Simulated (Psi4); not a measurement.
**HNC (hydrogen isocyanide): TPSSh/aug-cc-pVTZ**

Aim: the vertical ionisation energy of HNC (hydrogen isocyanide) at TPSSh/aug-cc-pVTZ, from 2 runs. 

Program for the calculation: Psi4 1.11.

**The experiment to reproduce.**

From NIST CCCBDB, for the gas: dipole moment 3.05 D.

The runs below are set against these values where they give the same quantity.

## Step 1: The system as given

HNC: 3 atoms, total charge 0, spin state singlet. As SMILES, `[C-]#[NH+]`. The coordinates come from a PBE0-D4/def2-TZVP relaxation.

Bond lengths: C1–N2 1.163 Å, N2–H3 0.997 Å. Angles: C1–N2–H3 180.0°.

## Step 2: Energy and forces at TPSSh/aug-cc-pVTZ

File chn.py:

```python
import psi4

psi4.set_memory(1600000000)
psi4.set_num_threads(1)
psi4.set_output_file('output.dat', False)

m = psi4.geometry("""
0 1
C     -0.623470     0.883520    -0.241540
N      0.031410    -0.044070     0.012200
H      0.592060    -0.839450     0.229340
symmetry c1
no_reorient
no_com
""")

psi4.set_options({
    'basis': 'aug-cc-pVTZ',
    'puream': True,
    'e_convergence': 1e-09,
    'd_convergence': 1e-08,
    'scf_type': 'pk',
    'dft_radial_points': 99,
    'dft_spherical_points': 590,
})

energy_value, wavefunction = psi4.gradient('tpssh', return_wfn=True)
psi4.oeprop(wavefunction, 'QUADRUPOLE', 'LOWDIN_CHARGES', 'MAYER_INDICES', title='TPSSH')
print('gradient / Eh bohr^-1')
print(energy_value.np.round(6))
print(f'energy = {wavefunction.energy():.10f} Eh')
```

On the command line:

```sh
$ python chn.py
```

output.dat:

```text
[...]
  Running in c1 symmetry.
[...]
  Nuclear repulsion =   24.287414571477516
[...]
  Multiplicity = 1
[...]
  Nalpha       = 7
  Nbeta        = 7
[...]
    Number of basis functions: 115
[...]
   @RKS iter   1:   -93.26435572548655   -3.77671e-01   5.70703e-03 ADIIS/DIIS
[...]
   @RKS iter   9:   -93.43806771540757   -7.87281e-12   8.46184e-09 DIIS
[...]
    Orbital Energies [Eh]
    ---------------------
    Doubly Occupied:
       1A    -14.295274     2A    -10.167713     3A     -0.935320
       4A     -0.653881     5A     -0.370293     6A     -0.370293
       7A     -0.309903
[...]
  @RKS Final Energy:   -93.43806771540757
   => Energetics <=
    Nuclear Repulsion Energy =             24.2874145714775160
    One-Electron Energy =                -173.4220215869531216
    Two-Electron Energy =                  67.1026066665544221
    DFT Exchange-Correlation Energy =     -11.4060673664863774
    Empirical Dispersion Energy =           0.0000000000000000
    VV10 Nonlocal Energy =                  0.0000000000000000
    Total Energy =                        -93.4380677154075698
[...]
  -Total Gradient:
     Atom            X                  Y                   Z
    ------   -----------------  -----------------  -----------------
       1        0.006005929177    -0.008521127548     0.002326051628
       2       -0.005171735337     0.007354205958    -0.002001792388
       3       -0.000833925832     0.001166525853    -0.000324156544
[...]
 Multipole Moments:
 ------------------------------------------------------------------------------------
     Multipole            Electronic (a.u.)      Nuclear  (a.u.)        Total (a.u.)
 ------------------------------------------------------------------------------------
 L = 1.  Multiply by 2.5417464519 to convert [e a0] to [Debye]
 Dipole X            :          6.2189925           -5.5348000            0.6841925
 Dipole Y            :         -8.8184569            7.8483727           -0.9700842
 Dipole Z            :          2.4089224           -2.1438943            0.2650281
 Magnitude           :                                                    1.2163152
 L = 2.  Multiply by 1.3450342976 to convert [e a0^2] to [Debye ang]
 Quadrupole XX       :        -18.7175051            9.6052009           -9.1123042
 Quadrupole XY       :         13.8586401          -13.6121268            0.2465133
[...]
```

Standard output:

```text
gradient / Eh bohr^-1
[[ 0.006006 -0.008521  0.002326]
 [-0.005172  0.007354 -0.002002]
 [-0.000834  0.001167 -0.000324]]
energy = -93.4380677154 Eh
```

Run time: 46 s. Hardware: 1 thread of Intel Xeon at 2.70GHz, shared host; peak memory 0.67 GiB.

## Step 3: The doublet cation

File job.json:

```json
{
  "schema_name": "qcschema_input",
  "schema_version": 1,
  "molecule": {
    "schema_name": "qcschema_molecule",
    "schema_version": 2,
    "symbols": ["C", "N", "H"],
    "geometry": [-1.17818755, 1.66961083, -0.45644445, 0.0593563, -0.08328023, 0.02305466, 1.11883125, -1.5863306, 0.43338979],
    "molecular_charge": 1,
    "molecular_multiplicity": 2,
    "fix_symmetry": "c1",
    "fix_com": true,
    "fix_orientation": true
  },
  "driver": "gradient",
  "model": {
    "method": "tpssh",
    "basis": "aug-cc-pVTZ"
  },
  "keywords": {
    "reference": "uks",
    "puream": true,
    "e_convergence": 1e-09,
    "d_convergence": 1e-08,
    "scf_type": "pk",
    "dft_radial_points": 99,
    "dft_spherical_points": 590,
    "maxiter": 100
  }
}
```

On the command line:

```sh
$ psi4 --qcschema job.json -n 1 --memory 1600MB
```

stdout:

```text
[...]
  Running in c1 symmetry.
[...]
  Nuclear repulsion =   24.287414512054749
[...]
  Multiplicity = 2
[...]
  Nalpha       = 7
  Nbeta        = 6
[...]
    Number of basis functions: 115
[...]
   @UKS iter   1:   -92.83330335647227    5.33819e-02   5.70723e-03 DIIS/ADIIS
[...]
   @UKS iter  13:   -92.99607755484912   -1.17950e-12   1.87796e-09 DIIS
[...]
   @S^2 Observed:                7.916726322E-01
[...]
    Orbital Energies [Eh]
    ---------------------
    Alpha Occupied:
       1A    -14.663095     2A    -10.621838     3A     -1.283485
       4A     -0.980807     5A     -0.778947     6A     -0.714684
       7A     -0.714684
    Alpha Virtual:
       8A     -0.368774     9A     -0.368774    10A     -0.197344
      11A     -0.157376    12A     -0.117563    13A     -0.117563
      14A     -0.103354    15A     -0.058449    16A     -0.044481
      17A     -0.044481    18A     -0.007394    19A     -0.007394
      20A     -0.001964    21A      0.031496    22A      0.063644
      23A      0.063644    24A      0.106530    25A      0.116890
[...]
  @UKS Final Energy:   -92.99607755484912
   => Energetics <=
    Nuclear Repulsion Energy =             24.2874145120547489
    One-Electron Energy =                -168.2608969119535800
    Two-Electron Energy =                  62.0946414336124377
    DFT Exchange-Correlation Energy =     -11.1172365885627151
    Empirical Dispersion Energy =           0.0000000000000000
    VV10 Nonlocal Energy =                  0.0000000000000000
    Total Energy =                        -92.9960775548491227
[...]
 Multipole Moments:
 ------------------------------------------------------------------------------------
     Multipole            Electronic (a.u.)      Nuclear  (a.u.)        Total (a.u.)
 ------------------------------------------------------------------------------------
 L = 1.  Multiply by 2.5417464519 to convert [e a0] to [Debye]
 Dipole X            :          5.2047910           -5.5348000           -0.3300090
 Dipole Y            :         -7.3809439            7.8483728            0.4674289
 Dipole Z            :          2.0160286           -2.1438943           -0.1278657
 Magnitude           :                                                    0.5862980
[...]
  -Total Gradient:
     Atom            X                  Y                   Z
    ------   -----------------  -----------------  -----------------
       1       -0.039493828749     0.055924547970    -0.015303399874
       2        0.052191304763    -0.073919972702     0.020222430049
       3       -0.012698073855     0.017996242834    -0.004919263855
[...]
```

The result, in JSON:

```text
{
 "driver": "gradient",
 "model": {
  "method": "tpssh",
  "basis": "aug-cc-pVTZ"
 },
 "success": true,
 "return_result": [-0.0394938287486537, 0.055924547969538274, -0.0153033998741548, 0.05219130476343353, -0.07391997270220019, 0.020222430048561696, -0.012698073854801678, 0.017996242833801523, -0.004919263854927788],
 "properties": {
  "calcinfo_nbasis": 115,
  "calcinfo_nmo": 115,
  "calcinfo_nalpha": 7,
  "calcinfo_nbeta": 6,
  "calcinfo_natom": 3,
  "nuclear_repulsion_energy": 24.28741451205475,
  "return_energy": -92.99607755484912,
  "return_gradient": [-0.0394938287486537, 0.055924547969538274, -0.0153033998741548, 0.05219130476343353, -0.07391997270220019, 0.020222430048561696, -0.012698073854801678, 0.017996242833801523, -0.004919263854927788],
  "scf_one_electron_energy": -168.26089691195358,
  "scf_two_electron_energy": 62.09464143361244,
  "scf_xc_energy": -11.117236588562715,
  "scf_dipole_moment": [-0.3300089793309935, 0.4674288555939192, -0.12786572743794666],
  "scf_total_energy": -92.99607755484912,
  "scf_total_gradient": [-0.0394938287486537, 0.055924547969538274, -0.0153033998741548, 0.05219130476343353, -0.07391997270220019, 0.020222430048561696, -0.012698073854801678, 0.017996242833801523, -0.004919263854927788],
  "scf_iterations": 13
 }
}
```

It took 79 s on 1 thread of Intel Xeon at 2.70GHz, shared host; peak memory 0.66 GiB.

## Step 4: Results

At TPSSh/aug-cc-pVTZ:

| quantity | value |
| --- | --- |
| singlet HNC: total energy | -93.43807 Eh |
| singlet HNC: dipole moment | 3.09 D |
| singlet HNC: HOMO energy | -8.43 eV |
| singlet HNC: LUMO energy | -0.36 eV |
| singlet HNC: HOMO–LUMO gap | 8.07 eV |
| singlet HNC: largest force on an atom | 0.549 eV/Å |
| doublet cation: total energy | -92.99608 Eh |
| doublet cation: HOMO energy (highest over α and β) | -19.22 eV |
| doublet cation: LUMO energy (lowest over α and β) | -15.68 eV |
| doublet cation: ⟨S²⟩ | 0.792 |
| doublet cation: largest force on an atom | 4.768 eV/Å |
| vertical ionisation energy (to the doublet cation) | 12.027 eV |

In words: Removing an electron at fixed nuclei costs 12.03 eV (1160 kJ/mol). The largest force (singlet HNC) is 0.55 eV/Å: the shape isn't a stationary point for this species at this level. −ε(HOMO) before ionisation, 8.43 eV, is 3.59 eV below this ionisation energy. At TPSSh/aug-cc-pVTZ: The measured dipole moment is 3.05 D (NIST CCCBDB); the computed value is 0.04 D (1.4 %) too high.
